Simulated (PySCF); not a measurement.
PySCF input (M06-2X/def2-TZVPD):

```python
from pyscf import gto, scf, dft

mol = gto.M(
    atom='''
    C    -0.00546747   -0.33997926    0.73796613
    N     0.02394866    0.91170238   -0.00302415
    C    -0.01251727   -0.34468226   -0.73569509
    H    -0.92089558   -0.54042672    1.28685014
    H    -0.93314877   -0.54860096   -1.27450514
    H     0.90328267   -0.58837280    1.27827652
    H     0.89102947   -0.59654704   -1.28307876
    ''',
    basis='def2-tzvpd',
    charge=0,
    spin=1,
    verbose=4,
)

mf = dft.UKS(mol, xc='m062x').density_fit(auxbasis='def2-universal-jkfit')
mf.grids.level = 4
mf.conv_tol = 1e-9
mf.max_cycle = 100
mf.max_memory = 1500
mf.kernel()
if not mf.converged:
    mf = mf.newton()
    mf.kernel(mf.make_rdm1())
for _ in range(2):
    mo, _, stable, _ = mf.stability(return_status=True)
    if stable:
        break
    mf.kernel(mf.make_rdm1(mo, mf.mo_occ))
mf.analyze()
```

Output:

```
PySCF version 2.14.0

[INPUT] verbose = 4
[INPUT] num. atoms = 7
[INPUT] num. electrons = 23
[INPUT] charge = 0
[INPUT] spin (= nelec alpha-beta = 2S) = 1
[INPUT] symmetry False subgroup None
[INPUT] Mole.unit = angstrom
[INPUT] Symbol           X                Y                Z      unit          X                Y                Z       unit  Magmom
[INPUT]  1 C     -0.005467470000  -0.339979260000   0.737966130000 AA   -0.010332020894  -0.642467689432   1.394553874905 Bohr   0.0
[INPUT]  2 N      0.023948660000   0.911702380000  -0.003024150000 AA    0.045256408450   1.722867805314  -0.005714815260 Bohr   0.0
[INPUT]  3 C     -0.012517270000  -0.344682260000  -0.735695090000 AA   -0.023654212127  -0.651355071396  -1.390262231287 Bohr   0.0
[INPUT]  4 H     -0.920895580000  -0.540426720000   1.286850140000 AA   -1.740240435522  -1.021258491197   2.431794327958 Bohr   0.0
[INPUT]  5 H     -0.933148770000  -0.548600960000  -1.274505140000 AA   -1.763395608775  -1.036705566073  -2.408465658950 Bohr   0.0
[INPUT]  6 H      0.903282670000  -0.588372800000   1.278276520000 AA    1.706956859366  -1.111863451143   2.415592534262 Bohr   0.0
[INPUT]  7 H      0.891029470000  -0.596547040000  -1.283078760000 AA    1.683801667216  -1.127310526020  -2.424667452647 Bohr   0.0

nuclear repulsion = 69.0701012180475
number of shells = 59
number of NR pGTOs = 200
number of NR cGTOs = 147
basis = def2-tzvpd
ecp = {}

******** <class 'pyscf.df.df_jk.DFUKS'> ********
method = DFUKS
initial guess = minao
damping factor = 0
level_shift factor = 0
DIIS = <class 'pyscf.scf.diis.CDIIS'>
diis_start_cycle = 1
diis_space = 8
diis_damp = 0
SCF conv_tol = 1e-09
SCF conv_tol_grad = None
SCF max_cycles = 100
direct_scf = False
number electrons alpha = 12  beta = 11
XC library pyscf.dft.libxc version 7.1.2
    S. Lehtola, C. Steigemann, M. J. T. Oliveira, and M. A. L. Marques,  SoftwareX 7, 1–5 (2018)
XC functionals = m062x
    Y. Zhao and D. G. Truhlar,  Theor. Chem. Acc. 120, 215 (2008)
    Y. Zhao and D. G. Truhlar,  Theor. Chem. Acc. 120, 215 (2008)
radial grids:
    Treutler-Ahlrichs [JCP 102, 346 (1995); DOI:10.1063/1.469408] (M4) radial grids

becke partition: Becke, JCP 88, 2547 (1988); DOI:10.1063/1.454033
pruning grids: <function nwchem_prune>
grids dens level: 4
symmetrized grids: False
atomic radii adjust function: <function treutler_atomic_radii_adjust>
small_rho_cutoff = 0
Set gradient conv threshold to 3.16228e-05
tot grids = 147928
******** <class 'pyscf.df.df.DF'> ********
auxbasis = def2-universal-jkfit
init E= -133.617930071525
  alpha nocc = 12  HOMO = -0.216451081939617  LUMO = 0.0181859635931065
  beta  nocc = 11  HOMO = -0.304147787743034  LUMO = -0.216451081939617
[...]
  beta  nocc = 11  HOMO = -0.336996318883578  LUMO = -0.0455227033501373
  HOMO = -0.336996318884  LUMO = -0.0455227033501  gap/eV = 7.93140
Extra cycle  E= -133.254583951295  delta_E= -1.69e-11  |g|= 1.85e-06  |ddm|= 1.42e-05
converged SCF energy = -133.254583951295  <S^2> = 0.7545683  2S+1 = 2.0045631
uhf_internal: lowest eigs of H = [0.18595398 0.29696074 0.50889935]
<class 'pyscf.df.df_jk.DFUKS'> wavefunction is stable in the internal stability analysis
**** SCF Summaries ****
Total Energy =                        -133.254583951295160
Nuclear Repulsion Energy =              69.070101218047498
One-electron Energy =                 -315.277682352026602
Two-electron Energy =                  112.952997182683916
Two-electron Coulomb Energy =          132.096683370868845
DFT Exchange-Correlation Energy =      -19.143686188184933
HOMO-LUMO gap [eV] =                     7.931401066925530
**** MO energy ****
                             alpha | beta                alpha | beta
MO #1   energy= -14.7845657346518  | -14.7736126318628  occ= 1 | 1
MO #2   energy= -10.5712765586482  | -10.5718381779438  occ= 1 | 1
MO #3   energy= -10.5708018917526  | -10.5713629256027  occ= 1 | 1
MO #4   energy= -1.08176725748181  | -1.04846740209464  occ= 1 | 1
MO #5   energy= -0.718573807528887 | -0.712649391636138 occ= 1 | 1
MO #6   energy= -0.715784844509784 | -0.688130645069219 occ= 1 | 1
MO #7   energy= -0.592986541445015 | -0.565630624898603 occ= 1 | 1
MO #8   energy= -0.527489689175646 | -0.511328484767489 occ= 1 | 1
MO #9   energy= -0.452912092349712 | -0.444196816030434 occ= 1 | 1
MO #10  energy= -0.426115858352425 | -0.404559308086853 occ= 1 | 1
MO #11  energy= -0.351396490154327 | -0.336996318883578 occ= 1 | 1
MO #12  energy= -0.3373717190685   | -0.0455227033501373 occ= 1 | 0
MO #13  energy= 0.0247250541885357 | 0.0226209074835299 occ= 0 | 0
MO #14  energy= 0.0372787149986323 | 0.0370467583355095 occ= 0 | 0
MO #15  energy= 0.0723827808476636 | 0.0699747107650399 occ= 0 | 0
MO #16  energy= 0.0740529702200129 | 0.0727354460882784 occ= 0 | 0
MO #17  energy= 0.108724897427802  | 0.108013068132905  occ= 0 | 0
MO #18  energy= 0.116810415560712  | 0.115054696484725  occ= 0 | 0
MO #19  energy= 0.125306042743247  | 0.128498536567539  occ= 0 | 0
MO #20  energy= 0.156464981995626  | 0.155263579432771  occ= 0 | 0
MO #21  energy= 0.169538578339676  | 0.168694208743072  occ= 0 | 0
MO #22  energy= 0.182330761509649  | 0.176959049208502  occ= 0 | 0
MO #23  energy= 0.186049258963036  | 0.1839332208438    occ= 0 | 0
MO #24  energy= 0.20595818761249   | 0.207151371887537  occ= 0 | 0
MO #25  energy= 0.218401080616598  | 0.219573933061022  occ= 0 | 0
MO #26  energy= 0.232998648906264  | 0.229942773353723  occ= 0 | 0
MO #27  energy= 0.245899399989507  | 0.247834747607394  occ= 0 | 0
MO #28  energy= 0.254730574914034  | 0.255763989019182  occ= 0 | 0
MO #29  energy= 0.268556371226441  | 0.269057903909665  occ= 0 | 0
MO #30  energy= 0.271814595562288  | 0.270425268595009  occ= 0 | 0
MO #31  energy= 0.272389542361354  | 0.276823889611514  occ= 0 | 0
MO #32  energy= 0.289966107689124  | 0.288735698544444  occ= 0 | 0
MO #33  energy= 0.319363417929586  | 0.314060471203373  occ= 0 | 0
MO #34  energy= 0.325539665583104  | 0.325273798705142  occ= 0 | 0
MO #35  energy= 0.33214597925989   | 0.329615832563444  occ= 0 | 0
MO #36  energy= 0.344911107780439  | 0.345393740278863  occ= 0 | 0
MO #37  energy= 0.35282411781035   | 0.355000884154273  occ= 0 | 0
MO #38  energy= 0.371008478891943  | 0.368388503880409  occ= 0 | 0
MO #39  energy= 0.378091685907435  | 0.374328354067201  occ= 0 | 0
MO #40  energy= 0.391126188130297  | 0.389184017286224  occ= 0 | 0
MO #41  energy= 0.398707361286289  | 0.395693153426407  occ= 0 | 0
MO #42  energy= 0.413837940560643  | 0.403216761591837  occ= 0 | 0
MO #43  energy= 0.421801450792692  | 0.416416721957215  occ= 0 | 0
MO #44  energy= 0.432556185953024  | 0.429995403703645  occ= 0 | 0
MO #45  energy= 0.456541995713444  | 0.455769950972745  occ= 0 | 0
MO #46  energy= 0.463243584603876  | 0.467130451599465  occ= 0 | 0
MO #47  energy= 0.477576594140851  | 0.47098044169648   occ= 0 | 0
MO #48  energy= 0.49407234055119   | 0.497956783612348  occ= 0 | 0
MO #49  energy= 0.531314008360054  | 0.521312010233626  occ= 0 | 0
MO #50  energy= 0.532076979065905  | 0.532690350994279  occ= 0 | 0
MO #51  energy= 0.567096312253478  | 0.566983651244214  occ= 0 | 0
MO #52  energy= 0.598559379899242  | 0.597270849232897  occ= 0 | 0
MO #53  energy= 0.635610091586304  | 0.63530050849943   occ= 0 | 0
MO #54  energy= 0.638334923162429  | 0.637207591189663  occ= 0 | 0
MO #55  energy= 0.680734048028693  | 0.680583180455744  occ= 0 | 0
MO #56  energy= 0.685756322920756  | 0.68152913410244   occ= 0 | 0
MO #57  energy= 0.692094641914165  | 0.687968391005196  occ= 0 | 0
MO #58  energy= 0.701357666239504  | 0.699115454589779  occ= 0 | 0
MO #59  energy= 0.728986540716225  | 0.72683947410582   occ= 0 | 0
MO #60  energy= 0.74161694979008   | 0.73467210189781   occ= 0 | 0
MO #61  energy= 0.763450841145055  | 0.759313266206051  occ= 0 | 0
MO #62  energy= 0.771038713171176  | 0.780575607793041  occ= 0 | 0
MO #63  energy= 0.789005292424264  | 0.786280506989086  occ= 0 | 0
MO #64  energy= 0.902899682952417  | 0.900847944148502  occ= 0 | 0
MO #65  energy= 0.93298116986309   | 0.934152846031703  occ= 0 | 0
MO #66  energy= 0.941917104814042  | 0.939754611931074  occ= 0 | 0
MO #67  energy= 0.946055470522407  | 0.944962736996794  occ= 0 | 0
MO #68  energy= 0.999718344245281  | 0.997834279920156  occ= 0 | 0
MO #69  energy= 1.04531531366619   | 1.045562056874     occ= 0 | 0
MO #70  energy= 1.14394730354583   | 1.14301792894194   occ= 0 | 0
MO #71  energy= 1.18428652481901   | 1.18218024579375   occ= 0 | 0
MO #72  energy= 1.21530340471368   | 1.21487183887321   occ= 0 | 0
MO #73  energy= 1.23350855019983   | 1.23228703975355   occ= 0 | 0
MO #74  energy= 1.28571436327951   | 1.28394614699908   occ= 0 | 0
MO #75  energy= 1.35998586352606   | 1.35719642796617   occ= 0 | 0
MO #76  energy= 1.43936494831077   | 1.45585971445222   occ= 0 | 0
MO #77  energy= 1.49931883812659   | 1.51413184494577   occ= 0 | 0
MO #78  energy= 1.53522259130621   | 1.54956608705321   occ= 0 | 0
MO #79  energy= 1.62685949869441   | 1.62793972685924   occ= 0 | 0
MO #80  energy= 1.73709775212736   | 1.74737909543477   occ= 0 | 0
MO #81  energy= 1.76016227188364   | 1.75643895239981   occ= 0 | 0
MO #82  energy= 1.78471013553394   | 1.78009091301207   occ= 0 | 0
MO #83  energy= 1.82167397960227   | 1.82379601994552   occ= 0 | 0
MO #84  energy= 1.86275142398982   | 1.86164781003881   occ= 0 | 0
MO #85  energy= 1.87738350322537   | 1.87436482654646   occ= 0 | 0
MO #86  energy= 1.88628235325931   | 1.87952563360377   occ= 0 | 0
MO #87  energy= 1.89183315234518   | 1.88669970034636   occ= 0 | 0
MO #88  energy= 2.00031893106072   | 1.99895514490693   occ= 0 | 0
MO #89  energy= 2.07513414062394   | 2.0876373711732    occ= 0 | 0
MO #90  energy= 2.09196862992839   | 2.09064078302355   occ= 0 | 0
MO #91  energy= 2.12124037678631   | 2.12025218923482   occ= 0 | 0
MO #92  energy= 2.23117633627522   | 2.23037159183119   occ= 0 | 0
MO #93  energy= 2.28803212346686   | 2.29173338816342   occ= 0 | 0
MO #94  energy= 2.30320639745045   | 2.30955099025637   occ= 0 | 0
MO #95  energy= 2.32608351229602   | 2.32758037799059   occ= 0 | 0
MO #96  energy= 2.44998787645319   | 2.46031112161351   occ= 0 | 0
MO #97  energy= 2.45936130474634   | 2.46926119053469   occ= 0 | 0
MO #98  energy= 2.46573082753386   | 2.47577033842118   occ= 0 | 0
MO #99  energy= 2.53108724142656   | 2.53360096739224   occ= 0 | 0
MO #100 energy= 2.57111235647383   | 2.5775571508892    occ= 0 | 0
MO #101 energy= 2.6182849863049    | 2.6359251780387    occ= 0 | 0
MO #102 energy= 2.63575108969055   | 2.65784355240766   occ= 0 | 0
MO #103 energy= 2.65180014145996   | 2.66844813029694   occ= 0 | 0
MO #104 energy= 2.68283148737939   | 2.67982226912235   occ= 0 | 0
[...]
```

It need not be the lowest isomer of its formula.
